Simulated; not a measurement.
# Al2H+ (triplet): correlated methods under varied settings

Aim: run Al2H+ (triplet) at one geometry under a spread of methods and options, and see what each costs and gives.

Computed with an electronic-structure code, Gaussian basis. Level: the settings change from run to run.

23 further runs of the same task are left out: 8 that didn't finish, 15 set aside as unsound or not needed.

## Step 1: What is computed

The geometry is a PBE0/def2-TZVP stationary point (not a proven minimum) of the parent state, kept for this charge and spin.

3 atoms, charge 1, spin multiplicity 3.

Atoms are counted from 1 here; the program's logs count them from 0.

Bond lengths: Al1–Al2 2.677 Å, Al1–H3 1.619 Å. Angles: Al2–Al1–H3 180.0°.

Coordinates:

```xyz
3

Al    0.00000    0.00000    0.35257
Al    0.00000    0.00000   -2.32437
H     0.00000    0.00000    1.97180
```

## Step 2: BCCD/STO-3G

in.yaml reads:

```yaml
crystal:
  periodic: [false, false, false]
  atoms:
    - {symbol: Al, position_ang: [0.000000, 0.000000, 0.352569]}
    - {symbol: Al, position_ang: [0.000000, 0.000000, -2.324369]}
    - {symbol: H, position_ang: [0.000000, 0.000000, 1.971799]}
basis:
  gaussian: {orbitals: STO-3G}
total_charge: 1
magnetization: {spin_polarized: true, initial_magnetization: 2}
hamiltonian: {xc: {name: PBE}}
correlation: {method: bccd, electrons: outside_noble_gas}
scf: {lower_state_search: full}
output: {forces: true}
```

On the command line:

```sh
$ dft run in.yaml --threads 1 --pin off --events-out ev --progress --plain --max-ram 2393MiB
```

The log of the run, cut to the lines that bear on the results:

```text
Functional definition: PBE
  name "PBE"
  cite "Perdew, Burke & Ernzerhof, Phys. Rev. Lett. 77, 3865 (1996) doi:10.1103/PhysRevLett.77.3865"
  parent pbe
[...]
194 factors; integrals over basis functions are off by at most 1.5e-4 eV
[...]
mean field -13033.41454499 eV, -478.9691501626 hartree, gradient 6.3e-7 eV, S^2 2.004437; 7 other end points of the search recorded, 0 dependent functions left out
10 core orbitals not correlated: weight in the atoms' cores, before any rotation towards them, 0.999 or more for the frozen orbitals, at most 0.000 for the correlated occupied ones
reference -13014.86187169 eV, -478.2873519945 hartree; 4, 2 occupied and 5, 7 virtual orbitals, 194 factors
second order -1.48350070 eV of doubles, -0.12975427 eV of singles
cycle   1  -1.82113816 eV  change   -5.6e-1 eV  update   8.6e-2
[...]
cycle  18  -2.35417533 eV  change    1.1e-7 eV  update   2.3e-7
WARN: these amplitudes may be one of several solutions (largest doubles amplitude 0.19, level shift 4.29 eV)
[...]
Total energy: -13017.21604702 eV, -478.3738663421 hartree
Atom 0 at     0.000000     0.000000     0.352569 Å, force     0.000000     0.000000    -0.774378 eV/Å
Atom 1 at     0.000000     0.000000    -2.324369 Å, force    -0.000000    -0.000000     2.448355 eV/Å
Atom 2 at     0.000000     0.000000     1.971799 Å, force     0.000000    -0.000000    -1.673976 eV/Å
Dipole moment:     0.000000    -0.000000    -0.458174 e Å
```

Wall time 3.8 s (1 thread of AMD EPYC, shared host).

From the report: ⟨S²⟩ of the determinant 2.004 (pure triplet: 2.00); correlation -2.3542 eV; largest double amplitude 0.19. The report flags that the cluster equations may have other roots.

## Step 3: MP2 on ROHF/STO-3G

in.yaml reads:

```yaml
crystal:
  periodic: [false, false, false]
  atoms:
    - {symbol: Al, position_ang: [0.000000, 0.000000, 0.352569]}
    - {symbol: Al, position_ang: [0.000000, 0.000000, -2.324369]}
    - {symbol: H, position_ang: [0.000000, 0.000000, 1.971799]}
basis:
  gaussian: {orbitals: STO-3G}
total_charge: 1
magnetization: {spin_polarized: false, initial_magnetization: 2}
correlation: {method: mp2, electrons: outside_noble_gas}
```

The command is unchanged.

The log of the run, cut to the lines that bear on the results:

```text
Functional definition: HF
  name "HF"
  cite "Fock, Z. Phys. 61, 126 (1930) doi:10.1007/BF01340294"
  parent pbe
[...]
194 factors; integrals over basis functions are off by at most 1.5e-4 eV
[...]
mean field -13015.51088217 eV, -478.3112026896 hartree, gradient 2.0e-6 eV, S^2 2.000000; 11 other end points of the search recorded, 0 dependent functions left out
[...]
10 core orbitals not correlated: weight in the atoms' cores, before any rotation towards them, 0.999 or more for the frozen orbitals, at most 0.001 for the correlated occupied ones
reference -13015.51088217 eV, -478.3112026896 hartree; 4, 2 occupied and 5, 7 virtual orbitals, 194 factors
second order -0.92963135 eV of doubles, -0.02304184 eV of singles
Total energy: -13016.46355537 eV, -478.3462127838 hartree
```

It took 1.3 s on 1 thread of AMD EPYC, shared host.

## Step 4: CISD/x2c-TZVPPall

Edit in.yaml of step 3 so:

```diff
@@ -7,5 +7,5 @@
 basis:
-  gaussian: {orbitals: STO-3G}
+  gaussian: {orbitals: x2c-TZVPPall}
 total_charge: 1
 magnetization: {spin_polarized: false, initial_magnetization: 2}
-correlation: {method: mp2, electrons: outside_noble_gas}
+correlation: {active_space: {ras: {orbitals: [2, 2, 84], electrons: 6, max_holes: 2, max_particles: 2}, fixed_orbitals: true}}
```

Launched as before.

The log of the run:

```text
Functional definition: HF
  name "HF"
  cite "Fock, Z. Phys. 61, 126 (1930) doi:10.1007/BF01340294"
  parent pbe
  exchange = exact_x
  correlation = 0
571 factors; integrals over basis functions are off by at most 1.0e-3 eV
mean field evaluation 1: about -13196.1376 eV, gradient 7.1e0 eV
mean field evaluation 2: about -13196.1384 eV, gradient 7.1e0 eV
mean field evaluation 4: about -13196.8432 eV, gradient 1.5e0 eV
mean field evaluation 8: about -13196.9192 eV, gradient 3.6e-1 eV
mean field evaluation 16: about -13196.9688 eV, gradient 2.1e-3 eV
mean field evaluation 32: about -13196.9186 eV, gradient 4.3e-1 eV
mean field -13196.96881652 eV, -484.9796587803 hartree, gradient 7.1e-7 eV, S^2 2.000000; 4 other end points of the search recorded, 0 dependent functions left out
reference -13196.96881652 eV, -484.9796587803 hartree; 14, 12 occupied and 84, 86 virtual orbitals, 571 factors
state -13199.95548219 eV, -485.0894167194 hartree
Total energy: -13199.95548219 eV, -485.0894167194 hartree
Relativity: scalar
```

It took 19 s on 1 thread of AMD EPYC, shared host; peak memory 0.32 GiB.

From the report: 75,812 determinants.

## Step 5: CCSD(T) on UHF/def2-SVP

in.yaml reads:

```yaml
crystal:
  periodic: [false, false, false]
  atoms:
    - {symbol: Al, position_ang: [0.000000, 0.000000, 0.352569]}
    - {symbol: Al, position_ang: [0.000000, 0.000000, -2.324369]}
    - {symbol: H, position_ang: [0.000000, 0.000000, 1.971799]}
basis:
  gaussian: {orbitals: def2-SVP}
total_charge: 1
magnetization: {spin_polarized: true, initial_magnetization: 2}
correlation: {method: ccsd_t, electrons: valence}
```

Launched as before.

The log of the run, cut to the lines that bear on the results:

```text
Functional definition: HF
  name "HF"
  cite "Fock, Z. Phys. 61, 126 (1930) doi:10.1007/BF01340294"
  parent pbe
[...]
369 factors; integrals over basis functions are off by at most 1.1e-3 eV
[...]
mean field -13168.75823724 eV, -483.9429391135 hartree, gradient 1.7e-6 eV, S^2 2.033863; 8 other end points of the search recorded, 0 dependent functions left out
determinant -13168.75823724 eV, -483.9429391135 hartree, with singles and doubles -13171.29057247 eV, -484.0360007169 hartree
determinant -13166.42905006 eV, -483.8573430636 hartree, with singles and doubles -13169.01404975 eV, -483.9523400500 hartree
determinant -13166.27155080 eV, -483.8515550726 hartree, with singles and doubles -13168.95015144 eV, -483.9499918304 hartree
determinant -13166.27132966 eV, -483.8515469457 hartree, with singles and doubles -13169.11962400 eV, -483.9562198322 hartree
10 core orbitals not correlated: weight in the atoms' cores, before any rotation towards them, 1.000 or more for the frozen orbitals, at most 0.000 for the correlated occupied ones
reference -13168.75823724 eV, -483.9429391135 hartree; 4, 2 occupied and 27, 29 virtual orbitals, 369 factors
second order -1.82291085 eV of doubles, -0.00000000 eV of singles
cycle   1  -2.53219791 eV  change    1.4e-4 eV  update   1.9e-3
[...]
cycle   9  -2.53265522 eV  change    3.8e-6 eV  update   2.6e-6
perturbative correction -0.09516184 eV, -0.0034971331 hartree
Total energy: -13171.38605430 eV, -484.0395096095 hartree
```

Wall time 5.5 s (1 thread of AMD EPYC, shared host).

From the report: ⟨S²⟩ of the determinant 2.034 (pure triplet: 2.00); correlation -2.6278 eV; T1 0.043; largest double amplitude 0.11.

## Step 6: MP2 on UHF/aug-cc-pVDZ

Edit in.yaml of step 5 so:

```diff
@@ -7,5 +7,6 @@
 basis:
-  gaussian: {orbitals: def2-SVP}
+  gaussian: {orbitals: aug-cc-pVDZ}
 total_charge: 1
 magnetization: {spin_polarized: true, initial_magnetization: 2}
-correlation: {method: ccsd_t, electrons: valence}
+correlation: {method: mp2, electrons: outside_noble_gas}
+output: {forces: true}
```

Launched as before.

The log of the run, cut to the lines that bear on the results:

```text
Functional definition: HF
  name "HF"
  cite "Fock, Z. Phys. 61, 126 (1930) doi:10.1007/BF01340294"
  parent pbe
[...]
629 factors; integrals over basis functions are off by at most 6.5e-4 eV
[...]
mean field -13173.31665017 eV, -484.1104576990 hartree, gradient 3.1e-6 eV, S^2 2.043145; 4 other end points of the search recorded, 0 dependent functions left out
10 core orbitals not correlated: weight in the atoms' cores, before any rotation towards them, 1.000 or more for the frozen orbitals, at most 0.000 for the correlated occupied ones
reference -13173.31665017 eV, -484.1104576990 hartree; 4, 2 occupied and 49, 51 virtual orbitals, 629 factors
second order -1.92806266 eV of doubles, -0.00000000 eV of singles
[...]
Total energy: -13175.24471283 eV, -484.1813126949 hartree
Atom 0 at     0.000000     0.000000     0.352569 Å, force    -0.000000    -0.000000    -0.050246 eV/Å
Atom 1 at     0.000000     0.000000    -2.324369 Å, force     0.000000     0.000000     0.711451 eV/Å
Atom 2 at     0.000000     0.000000     1.971799 Å, force     0.000000     0.000000    -0.661205 eV/Å
Dipole moment:     0.000000    -0.000000    -0.175705 e Å
```

Wall time 4.6 s (1 thread of AMD EPYC, shared host).

From the report: ⟨S²⟩ of the determinant 2.043 (pure triplet: 2.00).

## Step 7: The runs in one table

 † marks a result that the program doubts.

```csv
level,correlated,functions,energy (eV),time
BCCD/STO-3G (on PBE orbitals) †,outside noble gas,19,-13017.2160,3.8 s
MP2 on ROHF/STO-3G,outside noble gas,19,-13016.4636,1.3 s
CISD/x2c-TZVPPall,outside noble gas,98,-13199.9555,19 s
CCSD(T) on UHF/def2-SVP,valence,41,-13171.3861,5.5 s
MP2 on UHF/aug-cc-pVDZ,outside noble gas,63,-13175.2447,4.6 s
```

## Step 8: Results

| quantity | value |
| --- | --- |
| runs | 5 |
| quickest | MP2 on ROHF/STO-3G, 1.3 s |
| slowest | CISD/x2c-TZVPPall, 19 s |

**Reading.** Total energies in different bases, with other cores or another treatment of relativity can't be set against each other. CISD/x2c-TZVPPall took 14 times as long as MP2 on ROHF/STO-3G; the jobs differ in more than the method.
